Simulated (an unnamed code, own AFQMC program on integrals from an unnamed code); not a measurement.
# AlO (doublet): AFQMC on the coupled-cluster ladder at distance Al1–O2 = 1.450 Å, 6-31G

Aim: compute AlO (doublet) with auxiliary-field quantum Monte Carlo on the same integrals as coupled cluster, and set the energies side by side.

Method: 6-31G, frozen cores; program: unnamed code, Gaussian basis, and an in-house AFQMC program on its integrals; all values are calculated.

The runs, in order: Full CI; PBE (unrestricted); r2SCAN (unrestricted); PBE0 (unrestricted); B3LYP (unrestricted); wB97M-V (unrestricted); B2PLYP (unrestricted); CCSD(T) on UHF; Full CI; Full CI (quartet); CCSDT(Q) on UHF; CCSDTQ on UHF; Phaseless AFQMC, CISD trial on UHF.

8 further runs of the same task are left out: 1 for a known fault of the program, 7 that didn't finish.

## (1) The geometry

The geometry derives from a PBE0/def2-TZVP stationary point (not a proven minimum). One bond is set to the value named and the two fragments are kept rigid.

2 atoms, charge 0, spin multiplicity 2.

Atoms are counted from 1 here; the program's logs count them from 0.

Bond lengths: Al1–O2 1.450 Å.

## (2) Full CI

in.yaml reads:

```yaml
crystal:
  periodic: [false, false, false]
  atoms:
    - {symbol: Al, position_ang: [0.000000, 0.000000, 0.000000]}
    - {symbol: O, position_ang: [0.000000, 0.000000, 1.450000]}
basis:
  gaussian: {orbitals: 6-31G}
magnetization: {spin_polarized: false, initial_magnetization: 1}
correlation: {method: fci, electrons: outside_noble_gas}
```

Started as:

```sh
> dft run in.yaml --threads 1 --pin off --events-out ev --progress --plain --max-ram 24576MiB --backend cuda --devices 0, --max-vram 18GiB
```

Standard output (excerpt; [...] marks lines left out):

```text
Functional definition: HF
  name "HF"
  cite "Fock, Z. Phys. 61, 126 (1930) doi:10.1007/BF01340294"
  parent pbe
[...]
395 factors; integrals over basis functions are off by at most 6.6e-8 eV
[...]
mean field -8615.75841847 eV, -316.6232819080 hartree, gradient 2.7e-6 eV, S^2 0.750000; 11 other end points of the search recorded, 0 dependent functions left out
[...]
determinant -8615.75841847 eV, -316.6232819080 hartree, with singles and doubles -8620.49212077 eV, -316.7972422588 hartree
determinant -8615.73639066 eV, -316.6224724009 hartree, with singles and doubles -8620.44290305 eV, -316.7954335409 hartree
determinant -8615.39913095 eV, -316.6100783352 hartree, with singles and doubles -8618.82754852 eV, -316.7360703570 hartree
determinant -8615.75841847 eV, -316.6232819080 hartree, with singles and doubles -8620.54083638 eV, -316.7990325247 hartree
determinant -8615.73639066 eV, -316.6224724009 hartree, with singles and doubles -8620.45629880 eV, -316.7959258259 hartree
6 core orbitals not correlated: weight in the atoms' cores, before any rotation towards them, 0.999 or more for the frozen orbitals, at most 0.000 for the correlated occupied ones
reference -8615.75841847 eV, -316.6232819080 hartree; 5, 4 occupied and 11, 12 virtual orbitals, 395 factors
state -8620.75968540 eV, -316.8070750777 hartree
Total energy: -8620.75968540 eV, -316.8070750777 hartree
```

It took 26 s on 1 × NVIDIA H100 80GB HBM3 with 1 thread of AMD EPYC 7R13 (Zen 3), shared host; peak host memory 0.76 GiB.

From the report: 1,989,600 determinants, symmetry A1.

## (3) PBE (unrestricted)

in.yaml reads:

```yaml
crystal:
  periodic: [false, false, false]
  atoms:
    - {symbol: Al, position_ang: [0.000000, 0.000000, 0.000000]}
    - {symbol: O, position_ang: [0.000000, 0.000000, 1.450000]}
basis:
  gaussian: {orbitals: 6-31G}
magnetization: {spin_polarized: true, initial_magnetization: 1}
hamiltonian: {xc: {name: PBE}}
output: {orbitals: {seedname: orbitals}}
```

Started as:

```sh
> dft run in.yaml --threads 1 --pin off --events-out ev --progress --plain --max-ram 8192MiB --backend cpu
```

Standard output:

```text
Functional definition: PBE
  name "PBE"
  cite "Perdew, Burke & Ernzerhof, Phys. Rev. Lett. 77, 3865 (1996) doi:10.1103/PhysRevLett.77.3865"
  parent pbe
  parameter kappa = 0.804
  parameter beta = 0.06672455060314922
  exchange = pbe_x(kappa = kappa, mu = beta*pi^2/3)
  correlation = pbe_c(beta = beta)
218 factors; integrals over basis functions are off by at most 1.1e-4 eV
mean field evaluation 1: about -8619.5565 eV, gradient 5.7e1 eV
mean field evaluation 2: about -8415.9126 eV, gradient 1.3e2 eV
mean field evaluation 4: about -8632.8828 eV, gradient 1.5e1 eV
mean field evaluation 8: about -8634.2620 eV, gradient 2.1e-1 eV
mean field evaluation 16: about -8634.2589 eV, gradient 1.9e-5 eV
mean field -8634.25892821 eV, -317.3031631007 hartree, gradient 2.3e-5 eV, S^2 0.752704; 0 other end points of the search recorded, 0 dependent functions left out
reference -8634.25896014 eV, -317.3031642741 hartree; 11, 10 occupied and 11, 12 virtual orbitals, 218 factors
Total energy: -8634.25896014 eV, -317.3031642741 hartree
```

Run time: 0.43 s. Hardware: 1 thread of AMD EPYC 7R13 (Zen 3), shared host; peak memory 0.73 GiB.

From the report: ⟨S²⟩ of the determinant 0.753 (pure doublet: 0.75).

## (4) r2SCAN (unrestricted)

Edit in.yaml of step 3 so:

```diff
@@ -8,3 +8,2 @@
 magnetization: {spin_polarized: true, initial_magnetization: 1}
-hamiltonian: {xc: {name: PBE}}
-output: {orbitals: {seedname: orbitals}}
+hamiltonian: {xc: {name: r2SCAN}}
```

Same command.

Standard output:

```text
Functional definition: r2SCAN
  name "r2SCAN"
  cite "Furness, Kaplan, Ning, Perdew & Sun, J. Phys. Chem. Lett. 11, 8208 (2020) doi:10.1021/acs.jpclett.0c02405"
  cite "Furness, Kaplan, Ning, Perdew & Sun, J. Phys. Chem. Lett. 11, 9248 (2020) doi:10.1021/acs.jpclett.0c03077"
  parent r2scan
  parameter k0 = 0.174
  parameter k1 = 0.065
  parameter a1 = 4.9479
  exchange = r2scan_x(k0 = k0, k1 = k1, a1 = a1)
  correlation = r2scan_c
218 factors; integrals over basis functions are off by at most 1.1e-4 eV
mean field evaluation 1: about -8625.1996 eV, gradient 5.3e1 eV
mean field evaluation 2: about -8436.0754 eV, gradient 1.2e2 eV
mean field evaluation 4: about -8638.0807 eV, gradient 4.1e0 eV
mean field evaluation 8: about -8638.2478 eV, gradient 3.2e-1 eV
mean field evaluation 16: about -8638.2434 eV, gradient 1.8e-4 eV
mean field -8638.24337102 eV, -317.4495886735 hartree, gradient 3.7e-6 eV, S^2 0.755596; 0 other end points of the search recorded, 0 dependent functions left out
reference -8638.24338593 eV, -317.4495892211 hartree; 11, 10 occupied and 11, 12 virtual orbitals, 218 factors
Total energy: -8638.24338593 eV, -317.4495892211 hartree
```

Run time: 1 s. Hardware: 1 thread of AMD EPYC 7R13 (Zen 3), shared host; peak memory 0.73 GiB.

From the report: ⟨S²⟩ of the determinant 0.756 (pure doublet: 0.75).

## (5) PBE0 (unrestricted)

Edit in.yaml of step 4 so:

```diff
@@ -8,2 +8,3 @@
 magnetization: {spin_polarized: true, initial_magnetization: 1}
-hamiltonian: {xc: {name: r2SCAN}}
+hamiltonian: {xc: {name: PBE0}}
+output: {orbitals: {seedname: orbitals}}
```

Launched as before.

Standard output:

```text
Functional definition: PBE0
  name "PBE0"
  cite "Adamo & Barone, J. Chem. Phys. 110, 6158 (1999) doi:10.1063/1.478522"
  cite "Perdew, Burke & Ernzerhof, Phys. Rev. Lett. 77, 3865 (1996) doi:10.1103/PhysRevLett.77.3865"
  parent pbe
  parameter a = 0.25
  parameter kappa = 0.804
  parameter beta = 0.06672455060314922
  exchange = (1 - a)*pbe_x(kappa = kappa, mu = beta*pi^2/3) + a*exact_x
  correlation = pbe_c(beta = beta)
218 factors; integrals over basis functions are off by at most 1.1e-4 eV
mean field evaluation 1: about -8622.7854 eV, gradient 5.0e1 eV
mean field evaluation 2: about -8463.2610 eV, gradient 1.3e2 eV
mean field evaluation 4: about -8634.4484 eV, gradient 1.4e0 eV
mean field evaluation 8: about -8634.4902 eV, gradient 7.2e-2 eV
mean field evaluation 16: about -8634.5068 eV, gradient 6.1e-5 eV
mean field -8634.50678855 eV, -317.3122718005 hartree, gradient 6.1e-5 eV, S^2 0.755551; 0 other end points of the search recorded, 0 dependent functions left out
reference -8634.50681308 eV, -317.3122727018 hartree; 11, 10 occupied and 11, 12 virtual orbitals, 218 factors
Total energy: -8634.50681308 eV, -317.3122727018 hartree
```

Wall time 0.57 s (1 thread of AMD EPYC 7R13 (Zen 3), shared host); peak memory 0.73 GiB.

From the report: ⟨S²⟩ of the determinant 0.756 (pure doublet: 0.75).

## (6) B3LYP (unrestricted)

Edit in.yaml of step 5 so:

```diff
@@ -8,3 +8,2 @@
 magnetization: {spin_polarized: true, initial_magnetization: 1}
-hamiltonian: {xc: {name: PBE0}}
-output: {orbitals: {seedname: orbitals}}
+hamiltonian: {xc: {name: B3LYP}}
```

The command is unchanged.

Standard output (excerpt; [...] marks lines left out):

```text
Functional definition: B3LYP
  name "B3LYP"
  cite "Stephens, Devlin, Chabalowski & Frisch, J. Phys. Chem. 98, 11623 (1994) doi:10.1021/j100096a001"
  cite "Becke, Phys. Rev. A 38, 3098 (1988) doi:10.1103/PhysRevA.38.3098"
  cite "Lee, Yang & Parr, Phys. Rev. B 37, 785 (1988) doi:10.1103/PhysRevB.37.785"
  cite "Vosko, Wilk & Nusair, Can. J. Phys. 58, 1200 (1980) doi:10.1139/p80-159"
[...]
218 factors; integrals over basis functions are off by at most 1.1e-4 eV
[...]
mean field -8640.45849608 eV, -317.5309930177 hartree, gradient 4.8e-6 eV, S^2 0.753923; 0 other end points of the search recorded, 0 dependent functions left out
reference -8640.45867212 eV, -317.5309994873 hartree; 11, 10 occupied and 11, 12 virtual orbitals, 218 factors
Total energy: -8640.45867212 eV, -317.5309994873 hartree
```

It took 0.58 s on 1 thread of AMD EPYC 7R13 (Zen 3), shared host; peak memory 0.73 GiB.

From the report: ⟨S²⟩ of the determinant 0.754 (pure doublet: 0.75).

## (7) wB97M-V (unrestricted)

Edit in.yaml of step 6 so:

```diff
@@ -8,2 +8,3 @@
 magnetization: {spin_polarized: true, initial_magnetization: 1}
-hamiltonian: {xc: {name: B3LYP}}
+hamiltonian: {xc: {name: wB97M-V}}
+output: {orbitals: {seedname: orbitals}}
```

The command is unchanged.

Standard output (excerpt; [...] marks lines left out):

```text
Functional definition: wB97M-V
  name "wB97M-V"
  cite "Mardirossian & Head-Gordon, J. Chem. Phys. 144, 214110 (2016) doi:10.1063/1.4952647"
  cite "Becke, J. Chem. Phys. 107, 8554 (1997) doi:10.1063/1.475007"
  cite "Vydrov & Van Voorhis, J. Chem. Phys. 133, 244103 (2010) doi:10.1063/1.3521275"
  # Of w^i u^j: cxij and so on, Table III.
[...]
  gx(w, u) = 1 - cx + cx01*u + cx10*w
  gss(w, u) = css00 + css04*u^4 + css10*w + css20*w^2 + css43*w^4*u^3
  gos(w, u) = cos00 + cos10*w + (cos20 + cos21*u)*w^2 + (cos60 + cos61*u)*w^6
[...]
      + integral(e_c_pw_mod_opposite_spin*gos(b97_w_opposite, b97_u_opposite)) + vv10(b, c)
218 factors; integrals over basis functions are off by at most 1.1e-4 eV
108 factors; integrals over basis functions are off by at most 2.7e-6 eV
[...]
mean field -8638.89664542 eV, -317.4735960645 hartree, gradient 1.0e-5 eV, S^2 0.754446; 0 other end points of the search recorded, 0 dependent functions left out
reference -8638.89668235 eV, -317.4735974219 hartree; 11, 10 occupied and 11, 12 virtual orbitals, 218 factors
Total energy: -8638.89668235 eV, -317.4735974219 hartree
```

Run time: 2.1 s. Hardware: 1 thread of AMD EPYC 7R13 (Zen 3), shared host; peak memory 0.73 GiB.

From the report: ⟨S²⟩ of the determinant 0.754 (pure doublet: 0.75).

## (8) B2PLYP (unrestricted)

Edit in.yaml of step 7 so:

```diff
@@ -8,3 +8,3 @@
 magnetization: {spin_polarized: true, initial_magnetization: 1}
-hamiltonian: {xc: {name: wB97M-V}}
-output: {orbitals: {seedname: orbitals}}
+hamiltonian: {xc: {name: B2PLYP}}
+correlation: {electrons: outside_noble_gas}
```

The command is unchanged.

Standard output (excerpt; [...] marks lines left out):

```text
Functional definition: B2PLYP
  name "B2PLYP"
  cite "Grimme, J. Chem. Phys. 124, 034108 (2006) doi:10.1063/1.2148954"
  cite "Becke, Phys. Rev. A 38, 3098 (1988) doi:10.1103/PhysRevA.38.3098"
  cite "Lee, Yang & Parr, Phys. Rev. B 37, 785 (1988) doi:10.1103/PhysRevB.37.785"
[...]
218 factors; integrals over basis functions are off by at most 1.1e-4 eV
[...]
mean field -8632.76162001 eV, -317.2481380392 hartree, gradient 4.3e-6 eV, S^2 0.761189; 4 other end points of the search recorded, 0 dependent functions left out
6 core orbitals not correlated: weight in the atoms' cores, before any rotation towards them, 0.999 or more for the frozen orbitals, at most 0.000 for the correlated occupied ones
reference -8632.76173140 eV, -317.2481421329 hartree; 5, 4 occupied and 11, 12 virtual orbitals, 218 factors
second order -6.50317918 eV of doubles, -0.00000000 eV of singles
Total energy: -8634.51758978 eV, -317.3126687382 hartree
```

Wall time 0.97 s (1 thread of AMD EPYC 7R13 (Zen 3), shared host); peak memory 0.73 GiB.

From the report: ⟨S²⟩ of the determinant 0.761 (pure doublet: 0.75).

## (9) CCSD(T) on UHF

Edit in.yaml of step 8 so:

```diff
@@ -8,3 +8,2 @@
 magnetization: {spin_polarized: true, initial_magnetization: 1}
-hamiltonian: {xc: {name: B2PLYP}}
-correlation: {electrons: outside_noble_gas}
+correlation: {method: ccsd_t, electrons: outside_noble_gas, hamiltonian_folder: ham}
```

Started as:

```sh
> dft run in.yaml --threads 1 --pin off --events-out ev --progress --plain --max-ram 24576MiB --backend cuda --devices 0, --max-vram 18GiB
```

Standard output (excerpt; [...] marks lines left out):

```text
Functional definition: HF
  name "HF"
  cite "Fock, Z. Phys. 61, 126 (1930) doi:10.1007/BF01340294"
  parent pbe
[...]
218 factors; integrals over basis functions are off by at most 1.1e-4 eV
[...]
mean field -8615.91782620 eV, -316.6291400340 hartree, gradient 5.3e-6 eV, S^2 0.782237; 18 other end points of the search recorded, 0 dependent functions left out
determinant -8615.91782620 eV, -316.6291400340 hartree, with singles and doubles -8620.50713306 eV, -316.7977939504 hartree
determinant -8615.81907009 eV, -316.6255108141 hartree, with singles and doubles -8620.45787370 eV, -316.7959837024 hartree
determinant -8615.81855023 eV, -316.6254917093 hartree, with singles and doubles -8620.46666114 eV, -316.7963066348 hartree
determinant -8615.41962237 eV, -316.6108313810 hartree, with singles and doubles -8618.82779720 eV, -316.7360794957 hartree
[...]
determinant -8612.56730338 eV, -316.5060105915 hartree, with singles and doubles -8615.23285280 eV, -316.6039677258 hartree
determinant -8615.91782620 eV, -316.6291400340 hartree, with singles and doubles -8620.53190166 eV, -316.7987041796 hartree
determinant -8615.81907009 eV, -316.6255108141 hartree, with singles and doubles -8620.46350801 eV, -316.7961907593 hartree
determinant -8615.81855023 eV, -316.6254917093 hartree, with singles and doubles -8620.46830268 eV, -316.7963669600 hartree
6 core orbitals not correlated: weight in the atoms' cores, before any rotation towards them, 1.000 or more for the frozen orbitals, at most 0.000 for the correlated occupied ones
reference -8615.81855023 eV, -316.6254917093 hartree; 5, 4 occupied and 11, 12 virtual orbitals, 218 factors
second order -4.76697504 eV of doubles, -0.00000000 eV of singles
cycle   1  -4.64975314 eV  change   -6.9e-7 eV  update   1.9e-6
perturbative correction -0.24150215 eV, -0.0088750402 hartree
Total energy: -8620.70980552 eV, -316.8052420258 hartree
```

It took 24 s on 1 × NVIDIA H100 80GB HBM3 with 1 thread of AMD EPYC 7R13 (Zen 3), shared host; peak host memory 0.77 GiB.

From the report: ⟨S²⟩ of the determinant 0.770 (pure doublet: 0.75); correlation -4.8913 eV; T1 0.040; largest double amplitude 0.07.

This run also writes the integrals to the folder ham.

## (10) Full CI

in.yaml reads:

```yaml
hamiltonian:
  integrals:
    folder: ../ham
correlation: {method: fci}
```

The command is unchanged.

Standard output:

```text
Functional definition: HF
  name "HF"
  cite "Fock, Z. Phys. 61, 126 (1930) doi:10.1007/BF01340294"
  parent pbe
  exchange = exact_x
  correlation = 0
reference -8615.81855023 eV, -316.6254917093 hartree; 5, 4 occupied and 11, 12 virtual orbitals, 218 factors
state -8620.76074245 eV, -316.8071139236 hartree
Total energy: -8620.76074245 eV, -316.8071139236 hartree
```

Wall time 16 s (1 × NVIDIA H100 80GB HBM3 with 1 thread of AMD EPYC 7R13 (Zen 3), shared host); peak host memory 0.73 GiB.

From the report: 1,989,600 determinants.

## (11) Full CI (quartet)

in.yaml reads:

```yaml
crystal:
  periodic: [false, false, false]
  atoms:
    - {symbol: Al, position_ang: [0.000000, 0.000000, 0.000000]}
    - {symbol: O, position_ang: [0.000000, 0.000000, 1.450000]}
basis:
  gaussian: {orbitals: 6-31G}
magnetization: {spin_polarized: false, initial_magnetization: 3}
correlation: {method: fci, electrons: outside_noble_gas}
```

Same command.

Standard output (excerpt; [...] marks lines left out):

```text
Functional definition: HF
  name "HF"
  cite "Fock, Z. Phys. 61, 126 (1930) doi:10.1007/BF01340294"
  parent pbe
[...]
395 factors; integrals over basis functions are off by at most 6.6e-8 eV
[...]
mean field -8613.08560675 eV, -316.5250578890 hartree, gradient 2.7e-6 eV, S^2 3.750000; 17 other end points of the search recorded, 0 dependent functions left out
[...]
determinant -8613.08560675 eV, -316.5250578890 hartree, with singles and doubles -8615.87171676 eV, -316.6274455435 hartree
determinant -8612.73598694 eV, -316.5122095979 hartree, with singles and doubles -8615.47652248 eV, -316.6129224215 hartree
determinant -8612.38425425 eV, -316.4992836598 hartree, with singles and doubles -8615.14294667 eV, -316.6006637364 hartree
determinant -8613.08560675 eV, -316.5250578890 hartree, with singles and doubles -8615.90704427 eV, -316.6287438053 hartree
determinant -8612.73598694 eV, -316.5122095979 hartree, with singles and doubles -8615.48532814 eV, -316.6132460233 hartree
6 core orbitals not correlated: weight in the atoms' cores, before any rotation towards them, 0.999 or more for the frozen orbitals, at most 0.000 for the correlated occupied ones
reference -8613.08560675 eV, -316.5250578890 hartree; 6, 3 occupied and 10, 13 virtual orbitals, 395 factors
state -8616.17965516 eV, -316.6387620708 hartree
Total energy: -8616.17965516 eV, -316.6387620708 hartree
```

Run time: 38 s. Hardware: 1 × NVIDIA H100 80GB HBM3 with 1 thread of AMD EPYC 7R13 (Zen 3), shared host; peak host memory 0.77 GiB.

From the report: 1,120,064 determinants, symmetry A1.

## (12) CCSDT(Q) on UHF

in.yaml reads:

```yaml
crystal:
  periodic: [false, false, false]
  atoms:
    - {symbol: Al, position_ang: [0.000000, 0.000000, 0.000000]}
    - {symbol: O, position_ang: [0.000000, 0.000000, 1.450000]}
basis:
  gaussian: {orbitals: 6-31G}
magnetization: {spin_polarized: true, initial_magnetization: 1}
correlation: {method: ccsdt_q, electrons: outside_noble_gas}
```

The command is unchanged.

Standard output (excerpt; [...] marks lines left out):

```text
Functional definition: HF
  name "HF"
  cite "Fock, Z. Phys. 61, 126 (1930) doi:10.1007/BF01340294"
  parent pbe
[...]
395 factors; integrals over basis functions are off by at most 6.6e-8 eV
[...]
mean field -8615.91788159 eV, -316.6291420697 hartree, gradient 6.5e-6 eV, S^2 0.782237; 18 other end points of the search recorded, 0 dependent functions left out
determinant -8615.91788159 eV, -316.6291420697 hartree, with singles and doubles -8620.50723213 eV, -316.7977975912 hartree
determinant -8615.81912486 eV, -316.6255128268 hartree, with singles and doubles -8620.45797184 eV, -316.7959873088 hartree
determinant -8615.81860438 eV, -316.6254936992 hartree, with singles and doubles -8620.46676271 eV, -316.7963103675 hartree
determinant -8615.41967605 eV, -316.6108333538 hartree, with singles and doubles -8618.82789676 eV, -316.7360831545 hartree
[...]
determinant -8615.91788159 eV, -316.6291420697 hartree, with singles and doubles -8620.53200179 eV, -316.7987078593 hartree
determinant -8615.81912486 eV, -316.6255128268 hartree, with singles and doubles -8620.46360760 eV, -316.7961944193 hartree
determinant -8615.81860438 eV, -316.6254936992 hartree, with singles and doubles -8620.46840421 eV, -316.7963706914 hartree
6 core orbitals not correlated: weight in the atoms' cores, before any rotation towards them, 1.000 or more for the frozen orbitals, at most 0.000 for the correlated occupied ones
reference -8615.81860438 eV, -316.6254936992 hartree; 5, 4 occupied and 11, 12 virtual orbitals, 395 factors
second order -4.76702986 eV of doubles, -0.00000000 eV of singles
cycle   1  -4.15676529 eV  change    6.1e-1 eV  update   1.8e-1
[...]
cycle  22  -4.91892184 eV  change    4.1e-7 eV  update   4.0e-7
perturbative correction -0.03948452 eV, -0.0014510293 hartree
Total energy: -8620.77701074 eV, -316.8077117722 hartree
```

Wall time 41 s (1 × NVIDIA H100 80GB HBM3 with 1 thread of AMD EPYC 7R13 (Zen 3), shared host); peak host memory 0.77 GiB.

From the report: ⟨S²⟩ of the determinant 0.770 (pure doublet: 0.75); correlation -4.9584 eV; T1 0.037; largest double amplitude 0.09.

(Part 1 of 2 ends here.)
